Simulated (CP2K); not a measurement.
# PM6 run of C4H4O (furan)

Aim: the vertical ionisation energy of C4H4O (furan) at PM6, from 2 runs. 

The results are computed with CP2K 2026.2.

**Experimental background.**

NIST CCCBDB quotes, for the gas: dipole moment 0.66 D.

The runs below are set against these values where they give the same quantity.

## (1) The system as given

C4H4O: 9 atoms, total charge 0, spin state singlet. As SMILES, `c1ccoc1`. The coordinates come from a PBE0-D4/def2-TZVP relaxation.

Bond lengths: C1–C2 1.427 Å, C2–C3 1.353 Å, C3–O4 1.351 Å, C1–C5 1.353 Å, O4–C5 1.351 Å, C1–H6 1.078 Å, C2–H7 1.078 Å, C3–H8 1.077 Å, C5–H9 1.077 Å. Some angles: C1–C2–C3 106.0°, C2–C1–C5 106.0°, C2–C3–O4 110.5°, C3–O4–C5 107.0°, C1–C5–O4 110.5°, C1–C2–H7 127.6°, C3–C2–H7 126.5°, C2–C1–H6 127.6°, C5–C1–H6 126.5°, C2–C3–H8 133.4°.

## (2) The energy at PM6

qs.inp

```
&FORCE_EVAL
 METHOD QS
 &DFT
  CHARGE 0
  MULTIPLICITY 1
  ! Quickstep
  &QS
   METHOD PM6
   EPS_DEFAULT 1.0E-10
   &SE
    &COULOMB
     CUTOFF [angstrom] 50
     RC_RANGE [angstrom] 0
    &END COULOMB
    &EXCHANGE
     CUTOFF [angstrom] 50
     RC_RANGE [angstrom] 0
    &END EXCHANGE
   &END SE
  &END QS
  &POISSON
   PERIODIC NONE
   POISSON_SOLVER ANALYTIC
  &END POISSON
  &SCF
   SCF_GUESS ATOMIC
   EPS_SCF 1.0E-07
   MAX_SCF 30
   &OT ON
    MINIMIZER DIIS
    PRECONDITIONER FULL_SINGLE_INVERSE
   &END OT
   &OUTER_SCF
    EPS_SCF 1.0E-07
    MAX_SCF 5
   &END OUTER_SCF
  &END SCF
  ! extra output
  &PRINT
   &MOMENTS
    PERIODIC F
    REFERENCE COM
    MAX_MOMENT 1
   &END MOMENTS
   &MO_CUBES
    NLUMO 5
    NHOMO -1
    WRITE_CUBE F
   &END MO_CUBES
   &HIRSHFELD OFF
   &END HIRSHFELD
  &END PRINT
 &END DFT
 &SUBSYS
  &CELL
   ABC [angstrom] 19.2 20.3 18.4
   PERIODIC NONE
  &END CELL
  &COORD
   UNIT bohr
   C      0.5312020     1.8470183    -0.1587370
   C      1.5450401    -0.4701639    -1.0952853
   C     -0.0009449    -2.3145366    -0.2316804
   O     -1.8916159    -1.3178950     1.1648272
   C     -1.5444732     1.2115034     1.1922282
   H      1.2540223     3.7286186    -0.4552350
   H      3.2017630    -0.7224423    -2.2540653
   H     -0.0124722    -4.3399450    -0.4359598
   H     -2.9150915     2.2903481     2.2417821
  &END COORD
  &TOPOLOGY
   &CENTER_COORDINATES
   &END CENTER_COORDINATES
  &END TOPOLOGY
 &END SUBSYS
&END FORCE_EVAL

&GLOBAL
 PROJECT_NAME qs
 RUN_TYPE ENERGY
 PRINT_LEVEL MEDIUM
&END GLOBAL
```

The run is started by

```sh
$ OMP_NUM_THREADS=1 cp2k.psmp -i qs.inp > qs.out 2>&1
```

The log of the run:

```text
CP2K| version string:                                       CP2K version 2026.2
[...]
 GLOBAL| Method name                                                        CP2K
[...]
 GLOBAL| Run type                                                         ENERGY
[...]
                             - Atoms:                                          9
[...]
                             - Spherical basis functions:                     24
[...]
 Number of electrons:                                                         26
[...]
     1 OT DIIS     0.80E-01    0.0     0.29959255       -25.3244915067 -2.53E+01
[...]
    24 OT DIIS     0.80E-01    0.0     0.00000010       -30.6627007030 -7.11E-13
  *** SCF run converged in    24 steps ***
  Core-core repulsion energy [eV]:                           1944.35607688528944
  Core Hamiltonian energy [eV]:                             -1352.51486572259637
  Two-electron integral energy [eV]:                        -2852.43146014405011
  Electronic energy [eV]:                                   -2778.73059579462142
  Total energy [eV]:                                         -834.37451890933198
  Atomic reference energy [eV]:                               834.18348274540801
  Heat of formation [kcal/mol]:                                -4.40539894483107
[...]
 SE_DIPOLE| Moment [Debye]         -0.13660358      -0.09353376       0.08361777
 SE_DIPOLE| Derivative [a.u.]       0.00000000       0.00000000       0.00000000
 *** WARNING in qs_scf_post_se.F:140 :: Printing of MO cube files not ***
 *** implemented for Semi-Empirical method.                           ***
 ENERGY| Total FORCE_EVAL ( QS ) energy [hartree]            -30.662700703047790
[...]
```

Wall time 0.66 s (1 thread of Arm Neoverse V1, shared host).

## (3) The doublet cation, same level

gas.inp

```
&GLOBAL
    PROJECT gas
    RUN_TYPE ENERGY
    PRINT_LEVEL MEDIUM
&END GLOBAL

&FORCE_EVAL
    METHOD QUICKSTEP
    &DFT
        CHARGE 1
        MULTIPLICITY 2
        UKS T
        &QS
            METHOD PM6
            EPS_DEFAULT 1.0E-10
            &SE
                &COULOMB
                    CUTOFF [angstrom] 50
                    RC_RANGE [angstrom] 0
                &END COULOMB
                &EXCHANGE
                    CUTOFF [angstrom] 50
                    RC_RANGE [angstrom] 0
                &END EXCHANGE
            &END SE
        &END QS
        &POISSON
            PERIODIC NONE
            POISSON_SOLVER ANALYTIC
        &END POISSON
        &SCF
            SCF_GUESS ATOMIC
            EPS_SCF 1.0E-07
            MAX_SCF 30
            &OT ON
                MINIMIZER DIIS
                PRECONDITIONER FULL_SINGLE_INVERSE
            &END OT
            &OUTER_SCF
                EPS_SCF 1.0E-07
                MAX_SCF 5
            &END OUTER_SCF
        &END SCF
        &PRINT
            &MOMENTS
                PERIODIC F
                REFERENCE COM
                MAX_MOMENT 1
            &END MOMENTS
            &MO_CUBES
                NLUMO 5
                NHOMO -1
                WRITE_CUBE F
            &END MO_CUBES
            &HIRSHFELD OFF
            &END HIRSHFELD
        &END PRINT
    &END DFT
    &SUBSYS
        &CELL
            ABC [angstrom] 19.2 20.3 18.4
            PERIODIC NONE
        &END CELL
        &COORD
            UNIT bohr
            C      0.5312020     1.8470183    -0.1587370
            C      1.5450401    -0.4701639    -1.0952853
            C     -0.0009449    -2.3145366    -0.2316804
            O     -1.8916159    -1.3178950     1.1648272
            C     -1.5444732     1.2115034     1.1922282
            H      1.2540223     3.7286186    -0.4552350
            H      3.2017630    -0.7224423    -2.2540653
            H     -0.0124722    -4.3399450    -0.4359598
            H     -2.9150915     2.2903481     2.2417821
        &END COORD
        &TOPOLOGY
            &CENTER_COORDINATES
            &END CENTER_COORDINATES
        &END TOPOLOGY
    &END SUBSYS
&END FORCE_EVAL
```

The run is started by

```sh
$ OMP_NUM_THREADS=1 cp2k.psmp -i gas.inp > gas.out 2>&1
```

The log of the run:

```text
CP2K| version string:                                       CP2K version 2026.2
[...]
 GLOBAL| Method name                                                        CP2K
[...]
 GLOBAL| Run type                                                         ENERGY
[...]
                             - Atoms:                                          9
[...]
                             - Spherical basis functions:                     24
[...]
 Number of electrons:                                                         13
[...]
     1 OT DIIS     0.80E-01    0.0     0.15566917       -25.0746308556 -2.51E+01
[...]
     1 OT DIIS     0.80E-01    0.0     0.00000008       -30.3214697751 -2.81E-12
  *** SCF run converged in     1 steps ***
  Core-core repulsion energy [eV]:                           1944.35607688528944
  Core Hamiltonian energy [eV]:                             -1318.68307360213066
  Two-electron integral energy [eV]:                        -2901.52431285804550
  Electronic energy [eV]:                                   -2769.44523003115319
  Total energy [eV]:                                         -825.08915314586409
  Atomic reference energy [eV]:                               834.18348274540801
  Heat of formation [kcal/mol]:                               209.72023934543330
[...]
 SE_DIPOLE| Moment [Debye]         -0.44178849      -0.30159447       0.27065889
 SE_DIPOLE| Derivative [a.u.]       0.00000000       0.00000000       0.00000000
 *** WARNING in qs_scf_post_se.F:140 :: Printing of MO cube files not ***
 *** implemented for Semi-Empirical method.                           ***
 ENERGY| Total FORCE_EVAL ( QS ) energy [hartree]            -30.321469775123823
[...]
```

It took 1.5 s on 1 thread of Arm Neoverse V1, shared host.

## (4) Summary of results

Level: PM6.

| quantity | value |
| --- | --- |
| singlet C4H4O: total energy | -30.66270 Eh |
| singlet C4H4O: dipole moment | 0.19 D |
| singlet C4H4O: heat of formation | -4.4 kcal/mol |
| doublet cation: total energy | -30.32147 Eh |
| doublet cation: heat of formation | 209.7 kcal/mol |
| vertical ionisation energy (to the doublet cation) | 9.285 eV |

**Reading.** Removing an electron at fixed nuclei costs 9.29 eV (214 kcal/mol). The measured dipole moment is 0.66 D (NIST CCCBDB); the computed value is 0.47 D (72 %) too low.
